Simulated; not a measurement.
# AlH₄ (doublet): correlated methods under varied settings at scale of all distances = 1.983

What do other methods and options give for AlH₄ (doublet) at this geometry, and how long do they take?

Program: an electronic-structure code, Gaussian basis. Level of theory: the settings change from run to run. These are calculated values, not measurements.

20 further runs of the same task are left out: 5 for a known fault of the program, 10 that didn't finish, 5 set aside as unsound or not needed.

## 1. The system

The geometry derives from a PBE0/def2-TZVP stationary point (not a proven minimum). All distances are scaled together.

5 atoms, charge 0, spin multiplicity 2.

Atoms are counted from 1 here; the program's logs count them from 0.

No contacts short enough for the rule that draws bonds.

## 2. CISD/def2-SVP

The input, in.yaml:

```yaml
crystal:
  periodic: [false, false, false]
  atoms:
    - {symbol: Al, position_ang: [-0.118716, 0.000291, -0.263279]}
    - {symbol: H, position_ang: [0.889816, 0.003573, 3.937785]}
    - {symbol: H, position_ang: [-0.628741, -0.017661, 3.879519]}
    - {symbol: H, position_ang: [1.454137, 2.743103, -0.374385]}
    - {symbol: H, position_ang: [1.462685, -2.736797, -0.395193]}
basis:
  gaussian: {orbitals: def2-SVP}
magnetization: {spin_polarized: false, initial_magnetization: 1}
correlation: {active_space: {ras: {orbitals: [3, 1, 29], electrons: 7, max_holes: 2, max_particles: 2}, fixed_orbitals: true}}
```

Launch:

```console
$ dft run in.yaml --threads 1 --pin off --events-out ev --progress --plain --max-ram 2393MiB
```

Log:

```text
Functional definition: HF
  name "HF"
  cite "Fock, Z. Phys. 61, 126 (1930) doi:10.1007/BF01340294"
  parent pbe
  exchange = exact_x
  correlation = 0
371 factors; integrals over basis functions are off by at most 7.9e-4 eV
mean field evaluation 1: about -6631.3108 eV, gradient 7.3e0 eV
mean field evaluation 2: about -6631.3206 eV, gradient 7.3e0 eV
mean field evaluation 4: about -6632.0246 eV, gradient 4.4e-1 eV
mean field evaluation 8: about -6632.0289 eV, gradient 3.7e-2 eV
mean field evaluation 16: about -6633.0764 eV, gradient 3.0e-1 eV
mean field evaluation 32: about -6633.0792 eV, gradient 1.8e-5 eV
mean field -6633.07975287 eV, -243.7611848551 hartree, gradient 2.5e-6 eV, S^2 0.750000; 2 other end points of the search recorded, 0 dependent functions left out
reference -6633.07975287 eV, -243.7611848551 hartree; 9, 8 occupied and 29, 30 virtual orbitals, 371 factors
state -6636.61346393 eV, -243.8910463412 hartree
Total energy: -6636.61346393 eV, -243.8910463412 hartree
```

It took 0.69 s on 1 thread of Arm Neoverse V2, shared host.

From the report: 20,565 determinants.

## 3. CCSDT(Q)/B on UHF/6-31G

in.yaml, as its differences from that of step 2:

```diff
@@ -9,4 +9,4 @@
 basis:
-  gaussian: {orbitals: def2-SVP}
-magnetization: {spin_polarized: false, initial_magnetization: 1}
-correlation: {active_space: {ras: {orbitals: [3, 1, 29], electrons: 7, max_holes: 2, max_particles: 2}, fixed_orbitals: true}}
+  gaussian: {orbitals: 6-31G}
+magnetization: {spin_polarized: true, initial_magnetization: 1}
+correlation: {method: ccsdt_q_b, electrons: valence}
```

Launched as before.

Log, cut to the lines that bear on the results:

```text
Functional definition: HF
  name "HF"
  cite "Fock, Z. Phys. 61, 126 (1930) doi:10.1007/BF01340294"
  parent pbe
[...]
432 factors; integrals over basis functions are off by at most 8.5e-8 eV
[...]
mean field -6636.22498432 eV, -243.8767699791 hartree, gradient 8.2e-6 eV, S^2 2.143669; 35 other end points of the search recorded, 0 dependent functions left out
determinant -6636.22498432 eV, -243.8767699791 hartree, with singles and doubles -6638.22493955 eV, -243.9502669779 hartree
determinant -6636.22413221 eV, -243.8767386644 hartree, with singles and doubles -6638.22484752 eV, -243.9502635960 hartree
determinant -6636.13791948 eV, -243.8735704050 hartree, with singles and doubles -6638.02851155 eV, -243.9430483822 hartree
determinant -6636.13781488 eV, -243.8735665610 hartree, with singles and doubles -6638.02818199 eV, -243.9430362710 hartree
[...]
determinant -6635.59924685 eV, -243.8537745509 hartree, with singles and doubles -6638.29522897 eV, -243.9528500665 hartree
determinant -6635.24552071 eV, -243.8407753550 hartree, with singles and doubles -6638.15485898 eV, -243.9476915645 hartree
determinant -6635.24523596 eV, -243.8407648908 hartree, with singles and doubles -6638.15454803 eV, -243.9476801374 hartree
5 core orbitals not correlated: weight in the atoms' cores, before any rotation towards them, 1.000 or more for the frozen orbitals, at most 0.000 for the correlated occupied ones
reference -6636.22498432 eV, -243.8767699791 hartree; 4, 3 occupied and 12, 13 virtual orbitals, 432 factors
second order -0.68781376 eV of doubles, -0.00000000 eV of singles
cycle   1  -0.98060506 eV  change   -2.9e-1 eV  update   7.9e-2
[...]
cycle  39  -2.26007243 eV  change   -3.0e-7 eV  update   2.5e-7
perturbative correction -0.00109600 eV, -0.0000402773 hartree
Total energy: -6638.48615276 eV, -243.9598663864 hartree
```

It took 3.5 s on 1 thread of Arm Neoverse V2, shared host.

From the report: ⟨S²⟩ of the determinant 2.144 (pure doublet: 0.75); correlation -2.2612 eV; T1 0.150; largest double amplitude 0.37. The determinant is far from a pure spin state, so its energy mixes those of several spin states (harmless only where they are near-degenerate, as at dissociation).

## 4. NEVPT4(SD)(5,7)/6-31G

in.yaml, as its differences from that of step 3:

```diff
@@ -9,4 +9,4 @@
 basis:
-  gaussian: {orbitals: 6-31G}
-magnetization: {spin_polarized: true, initial_magnetization: 1}
-correlation: {method: ccsdt_q_b, electrons: valence}
+  gaussian: {orbitals: 6-31G, point_charges: [{charge: 0.50, position_ang: [6.094, 0.477, -0.146]}]}
+magnetization: {spin_polarized: false, initial_magnetization: 1}
+correlation: {method: fic_nevpt4_sd, electrons: all, active_space: {window: {electrons: 5, orbitals: 7}, states: [{multiplicity: 2, weights: [1, 0.5]}]}}
```

Launched as before.

Log, cut to the lines that bear on the results:

```text
Functional definition: HF
  name "HF"
  cite "Fock, Z. Phys. 61, 126 (1930) doi:10.1007/BF01340294"
  parent pbe
[...]
432 factors; integrals over basis functions are off by at most 8.5e-8 eV
[...]
mean field -6634.71106908 eV, -243.8211346199 hartree, gradient 6.1e-6 eV, S^2 0.750000; 4 other end points of the search recorded, 0 dependent functions left out
reference -6634.71106908 eV, -243.8211346199 hartree; 9, 8 occupied and 12, 13 virtual orbitals, 432 factors
state -6637.62092173 eV, -243.9280697327 hartree
state -6637.35803840 eV, -243.9184089485 hartree
state -6637.62092173 eV, -243.9280697327 hartree; corrected -6638.51738615 eV, -243.9610141924 hartree
state -6637.35803840 eV, -243.9184089485 hartree; corrected -6638.25707584 eV, -243.9514479648 hartree
state -6637.61096005 eV, -243.9277036475 hartree
state -6637.34566048 eV, -243.9179540682 hartree
state -6637.61096005 eV, -243.9277036475 hartree; corrected -6638.52436881 eV, -243.9612708002 hartree
state -6637.34566048 eV, -243.9179540682 hartree; corrected -6638.26089428 eV, -243.9515882898 hartree
state -6637.61096005 eV, -243.9277036475 hartree; corrected -6638.52436881 eV, -243.9612708002 hartree
state -6637.34566048 eV, -243.9179540682 hartree; corrected -6638.26089428 eV, -243.9515882898 hartree
WARN: the results are in doubt because another end's mean lies 0.011 eV lower, and its corrected mean 0.006 eV higher
Total energy: -6638.43654396 eV, -243.9580432967 hartree
In doubt: another end's mean lies 0.011 eV lower, and its corrected mean 0.006 eV higher
```

Wall time 7 s (1 thread of Arm Neoverse V2, shared host).

From the report: 735 determinants; active occupations (of the averaged states) 1.80, 1.38, 1.14, 0.27, 0.21, 0.20, 0.00. Mind the lines of doubt at the end of the log.

## 5. MP2 on ROHF/6-31G

The input, in.yaml:

```yaml
crystal:
  periodic: [false, false, false]
  atoms:
    - {symbol: Al, position_ang: [-0.118716, 0.000291, -0.263279]}
    - {symbol: H, position_ang: [0.889816, 0.003573, 3.937785]}
    - {symbol: H, position_ang: [-0.628741, -0.017661, 3.879519]}
    - {symbol: H, position_ang: [1.454137, 2.743103, -0.374385]}
    - {symbol: H, position_ang: [1.462685, -2.736797, -0.395193]}
basis:
  gaussian: {orbitals: 6-31G}
magnetization: {spin_polarized: false, initial_magnetization: 1}
correlation: {method: mp2, electrons: all}
```

The command is unchanged.

Log:

```text
Functional definition: HF
  name "HF"
  cite "Fock, Z. Phys. 61, 126 (1930) doi:10.1007/BF01340294"
  parent pbe
  exchange = exact_x
  correlation = 0
268 factors; integrals over basis functions are off by at most 4.9e-4 eV
mean field evaluation 1: about -6632.9000 eV, gradient 6.6e0 eV
mean field evaluation 2: about -6632.8997 eV, gradient 6.6e0 eV
mean field evaluation 4: about -6633.5361 eV, gradient 4.5e-1 eV
mean field evaluation 8: about -6633.5403 eV, gradient 3.9e-2 eV
mean field evaluation 16: about -6634.6119 eV, gradient 2.6e-1 eV
mean field evaluation 32: about -6634.6132 eV, gradient 8.1e-4 eV
mean field -6634.61363545 eV, -243.8175540002 hartree, gradient 3.0e-6 eV, S^2 0.750000; 3 other end points of the search recorded, 0 dependent functions left out
mean field evaluation 64: about -6636.2209 eV, gradient 3.9e-1 eV
unrestricted determinant -6636.22491938 eV, -243.8767675925 hartree, S^2 2.1437
reference -6634.61363545 eV, -243.8175540002 hartree; 9, 8 occupied and 12, 13 virtual orbitals, 268 factors
second order -2.09069191 eV of doubles, -0.00272657 eV of singles
Total energy: -6636.70705394 eV, -243.8944857106 hartree
```

Run time: 0.15 s. Hardware: 1 thread of Arm Neoverse V2, shared host.

## 6. CCSDT(Q)/cc-pVDZ

in.yaml, as its differences from that of step 5:

```diff
@@ -9,4 +9,6 @@
 basis:
-  gaussian: {orbitals: 6-31G}
-magnetization: {spin_polarized: false, initial_magnetization: 1}
-correlation: {method: mp2, electrons: all}
+  gaussian: {orbitals: cc-pVDZ}
+magnetization: {spin_polarized: true, initial_magnetization: 1}
+hamiltonian: {xc: {name: PBE0}}
+correlation: {method: ccsdt_q, electrons: outside_noble_gas}
+scf: {lower_state_search: light}
```

The command is unchanged.

Log, cut to the lines that bear on the results:

```text
Functional definition: PBE0
  name "PBE0"
  cite "Adamo & Barone, J. Chem. Phys. 110, 6158 (1999) doi:10.1063/1.478522"
  cite "Perdew, Burke & Ernzerhof, Phys. Rev. Lett. 77, 3865 (1996) doi:10.1103/PhysRevLett.77.3865"
  parent pbe
[...]
648 factors; integrals over basis functions are off by at most 1.9e-7 eV
[...]
mean field -6648.41262982 eV, -244.3246576901 hartree, gradient 8.7e-6 eV, S^2 1.215094; 10 other end points of the search recorded, 0 dependent functions left out
5 core orbitals not correlated: weight in the atoms' cores, before any rotation towards them, 1.000 or more for the frozen orbitals, at most 0.000 for the correlated occupied ones
reference -6635.86667587 eV, -243.8636023862 hartree; 4, 3 occupied and 29, 30 virtual orbitals, 648 factors
second order -2.21074205 eV of doubles, -0.23255420 eV of singles
cycle   1  -3.01043840 eV  change   -5.6e-1 eV  update   1.0e-1
[...]
cycle  42  -3.86432464 eV  change   -6.9e-8 eV  update   1.3e-7
perturbative correction -0.00917524 eV, -0.0003371838 hartree
Total energy: -6639.74017575 eV, -244.0059508811 hartree
```

It took 20 s on 1 thread of Arm Neoverse V2, shared host.

From the report: ⟨S²⟩ of the determinant 1.215 (pure doublet: 0.75); correlation -3.8735 eV; T1 0.057; largest double amplitude 0.22. The orbitals are Kohn-Sham ones, so correlation energy and T1 don't compare with those on Hartree-Fock orbitals.

## 7. BCCD(T) on UHF/6-31++G**

in.yaml, as its differences from that of step 6:

```diff
@@ -9,6 +9,6 @@
 basis:
-  gaussian: {orbitals: cc-pVDZ}
+  gaussian: {orbitals: "6-31++G**"}
 magnetization: {spin_polarized: true, initial_magnetization: 1}
-hamiltonian: {xc: {name: PBE0}}
-correlation: {method: ccsdt_q, electrons: outside_noble_gas}
-scf: {lower_state_search: light}
+hamiltonian: {pseudopotentials: {relativity: scalar}}
+correlation: {method: bccd_t, electrons: valence}
+output: {forces: true}
```

The command is unchanged.

Log, cut to the lines that bear on the results:

```text
Functional definition: HF
  name "HF"
  cite "Fock, Z. Phys. 61, 126 (1930) doi:10.1007/BF01340294"
  parent pbe
[...]
402 factors; integrals over basis functions are off by at most 1.0e-3 eV
[...]
mean field -6647.18324923 eV, -244.2794787867 hartree, gradient 1.0e-6 eV, S^2 2.126190; 35 other end points of the search recorded, 0 dependent functions left out
determinant -6647.18324923 eV, -244.2794787867 hartree, with singles and doubles -6649.63156289 eV, -244.3694526540 hartree
determinant -6647.18227039 eV, -244.2794428149 hartree, with singles and doubles -6649.63269657 eV, -244.3694943160 hartree
determinant -6647.09228257 eV, -244.2761358233 hartree, with singles and doubles -6649.47528098 eV, -244.3637093998 hartree
determinant -6647.09225457 eV, -244.2761347944 hartree, with singles and doubles -6649.47677652 eV, -244.3637643598 hartree
[...]
reference -6647.18324923 eV, -244.2794787867 hartree; 4, 3 occupied and 38, 39 virtual orbitals, 402 factors
second order -1.12544258 eV of doubles, -0.00000000 eV of singles
cycle   1  -3.10558080 eV  change   -4.8e-1 eV  update   1.1e-1
[...]
cycle  54  -2.59512822 eV  change    7.2e-8 eV  update   8.5e-8
perturbative correction -0.08854852 eV, -0.0032540981 hartree
[...]
the multipliers restart with 30 DIIS vectors
[...]
Total energy: -6649.86692597 eV, -244.3781020878 hartree
Relativity: scalar
Atom 0 at    -0.118716     0.000291    -0.263279 Å, force     0.698212    -0.110392    -0.049263 eV/Å
Atom 1 at     0.889816     0.003573     3.937785 Å, force    -3.316634    -0.047033    -0.132859 eV/Å
Atom 2 at    -0.628741    -0.017661     3.879519 Å, force     3.315526     0.047100     0.127316 eV/Å
Atom 3 at     1.454137     2.743103    -0.374385 Å, force    -0.315856    -0.439292     0.023098 eV/Å
Atom 4 at     1.462685    -2.736797    -0.395193 Å, force    -0.381247     0.549617     0.031708 eV/Å
Dipole moment:    -0.371013     0.075803     0.042509 e Å
```

Run time: 34 s. Hardware: 1 thread of Arm Neoverse V2, shared host.

From the report: ⟨S²⟩ of the determinant 2.126 (pure doublet: 0.75); correlation -2.6837 eV; largest double amplitude 0.12. The determinant is far from a pure spin state, so its energy mixes those of several spin states (harmless only where they are near-degenerate, as at dissociation).

## 8. All runs side by side

Where basis and cores are those of an earlier FCI/6-31G run (-6638.4867 eV), and the state is the same kind, the miss against it is given. † marks a result that the program doubts.

| level | correlated | functions | energy (eV) | from FCI (meV) | time |
| --- | --- | --- | --- | --- | --- |
| CISD/def2-SVP | outside noble gas | 38 | -6636.6135 |  | 0.69 s |
| CCSDT(Q)/B on UHF/6-31G | valence | 21 | -6638.4862 | 0.5 | 3.5 s |
| NEVPT4(SD)(5,7)/6-31G (mean of several states, beside a point charge) † | all | 21 | -6638.4365 |  | 7 s |
| MP2 on ROHF/6-31G | all | 21 | -6636.7071 |  | 0.15 s |
| CCSDT(Q)/cc-pVDZ (on PBE0 orbitals) | outside noble gas | 38 | -6639.7402 |  | 20 s |
| BCCD(T) on UHF/6-31++G** (relativity set) | valence | 47 | -6649.8669 |  | 34 s |

## 9. Results

| quantity | value |
| --- | --- |
| runs | 6 |
| quickest | MP2 on ROHF/6-31G, 0.15 s |
| slowest | BCCD(T) on UHF/6-31++G** (relativity set), 34 s |

In words: Total energies in different bases, with other cores or another treatment of relativity can't be set against each other. BCCD(T) on UHF/6-31++G** (relativity set) took 224 times as long as MP2 on ROHF/6-31G; the jobs differ in more than the method.
